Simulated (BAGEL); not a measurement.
**HBS (hydrogen boron sulfide): HF/3-21G (density fitting with cc-pvqz-jkfit)**

What is the energy change on altering one bond length of HBS (hydrogen boron sulfide) at HF/3-21G (density fitting with cc-pvqz-jkfit)? 

The results are computed with BAGEL 1.2.2.

3 further runs of the same task are left out: 3 set aside as unsound or not needed.

**What was measured.**

NIST CCCBDB quotes, for the gas: dipole moment 1.3 D.

The results are compared with them further down.

## Step 1: Starting point

HBS: 3 atoms, total charge 0, spin state singlet. As SMILES, `B=S`. The shape is that of a PBE0-D4/def2-TZVP optimisation.

Bond lengths: B1–S2 1.598 Å, B1–H3 1.175 Å. Angles: S2–B1–H3 180.0°.

## Step 2: A single-point energy at HF/3-21G (density fitting with cc-pvqz-jkfit)

Contents of input.json:

```json
{ "bagel" : [

{
  "title" : "molecule",
  "basis" : "3-21g",
  "df_basis" : "cc-pvqz-jkfit",
  "angstrom" : true,
  "geometry" : [
    { "atom" : "B", "xyz" : [      -0.038660,      -0.014560,       0.134750 ] },
    { "atom" : "S", "xyz" : [       0.399170,       0.147640,      -1.393290 ] },
    { "atom" : "H", "xyz" : [      -0.360510,      -0.133080,       1.258530 ] }
  ]
},

{
  "title" : "hf"
},

{
  "title" : "print",
  "file" : "orbitals.molden",
  "orbitals" : true
}

]}
```

Started as:

```
BAGEL_NUM_THREADS=1 BAGEL input.json > input.out
```

The log of the run:

```text
* using 1 threads per process

  ===============================================================
  ===============================================================

  *** Geometry ***

  { "atom" : "B", "xyz" : [     -0.073057,     -0.027514,      0.254641 ] },
  { "atom" : "S", "xyz" : [      0.754322,      0.278999,     -2.632937 ] },
  { "atom" : "H", "xyz" : [     -0.681265,     -0.251485,      2.378277 ] },

  Number of auxiliary basis functions:      305

  Since a DF basis is specified, we compute 2- and 3-index integrals:
    o Being stored without compression. Storage requirement is 0.001 GB

  Number of basis functions:       24
  Number of electrons      :       22

    * METHOD: MOLECULE                             0.04

  *** RHF ***

  === Nuclear Repulsion ===
    31.8010848270

      * DIIS with orbital gradients will be used.

  === RHF iteration (3-21g) ===
      0       -420.64549413          0.02370038           0.00
      1       -420.67694670          0.01704288           0.00
      2       -420.69664131          0.00208787           0.00
      3       -420.69717857          0.00022233           0.00
      4       -420.69718862          0.00005293           0.00
      5       -420.69718931          0.00001226           0.00
      6       -420.69718934          0.00000136           0.00
      7       -420.69718934          0.00000037           0.00
      8       -420.69718934          0.00000015           0.00
      9       -420.69718934          0.00000002           0.00
     10       -420.69718934          0.00000001           0.00
    * SCF iteration converged.

    * Permanent dipole moment:
           (    0.259997,     0.096313,    -0.907402) a.u.

    * METHOD: HF                                   0.07

    * METHOD: PRINT                                0.00

  ===============================================================
```

Wall time 0.28 s (1 thread of Arm Neoverse V2, shared host).

## Step 3: The distorted shape at the same level

Contents of calc.json:

```json
{ "bagel": [

{
  "title": "molecule",
  "basis": "3-21g",
  "df_basis": "cc-pvqz-jkfit",
  "angstrom": "true",
  "geometry": [
    { "atom": "B", "xyz": [       0.009618,       0.003218,      -0.033820 ] },
    { "atom": "S", "xyz": [       0.447448,       0.165418,      -1.561860 ] },
    { "atom": "H", "xyz": [      -0.360510,      -0.133080,       1.258530 ] }
  ]
},

{
  "title": "hf"
},

{
  "title": "print",
  "file": "orbitals.molden",
  "orbitals": "true"
}

]}
```

Started as:

```
BAGEL_NUM_THREADS=1 BAGEL calc.json > calc.out
```

The log of the run:

```text
* using 1 threads per process

  ===============================================================
  ===============================================================

  *** Geometry ***

  { "atom" : "B", "xyz" : [      0.018175,      0.006081,     -0.063911 ] },
  { "atom" : "S", "xyz" : [      0.845554,      0.312595,     -2.951488 ] },
  { "atom" : "H", "xyz" : [     -0.681265,     -0.251485,      2.378277 ] },

  Number of auxiliary basis functions:      305

  Since a DF basis is specified, we compute 2- and 3-index integrals:
    o Being stored without compression. Storage requirement is 0.001 GB

  Number of basis functions:       24
  Number of electrons      :       22

    * METHOD: MOLECULE                             0.04

  *** RHF ***

  === Nuclear Repulsion ===
    31.3248548101

      * DIIS with orbital gradients will be used.

  === RHF iteration (3-21g) ===
      0       -420.62712300          0.02400411           0.00
      1       -420.66015299          0.01785419           0.00
      2       -420.68151190          0.00227055           0.00
      3       -420.68217958          0.00026802           0.00
      4       -420.68219390          0.00006554           0.00
      5       -420.68219495          0.00001288           0.00
      6       -420.68219498          0.00000132           0.00
      7       -420.68219498          0.00000025           0.00
      8       -420.68219498          0.00000011           0.00
      9       -420.68219498          0.00000003           0.00
     10       -420.68219498          0.00000001           0.00
    * SCF iteration converged.

    * Permanent dipole moment:
           (    0.253761,     0.093972,    -0.885662) a.u.

    * METHOD: HF                                   0.07

    * METHOD: PRINT                                0.00

  ===============================================================
```

Run time: 0.28 s. Hardware: 1 thread of Arm Neoverse V2, shared host.

## Step 4: What came out

Level: HF/3-21G (density fitting with cc-pvqz-jkfit).

| quantity | value |
| --- | --- |
| first shape: total energy | -420.69719 Eh |
| first shape: dipole moment | 2.41 D |
| first shape: HOMO energy | -11.19 eV |
| first shape: LUMO energy | 2.38 eV |
| first shape: HOMO–LUMO gap | 13.57 eV |
| distorted shape: total energy | -420.68219 Eh |
| distorted shape: dipole moment | 2.35 D |
| distorted shape: HOMO energy | -11.25 eV |
| distorted shape: LUMO energy | 2.35 eV |
| distorted shape: HOMO–LUMO gap | 13.60 eV |
| energy change with the B1–H3 bond stretched from 1.175 to 1.351 Å | 0.408 eV |

What this shows: With the B1–H3 bond stretched from 1.175 to 1.351 Å the energy rises by 0.41 eV (9.4 kcal/mol). The first shape isn't relaxed at this level, so the change isn't measured from a minimum. The measured dipole moment is 1.30 D (NIST CCCBDB); the computed value is 1.11 D (86 %) too high.
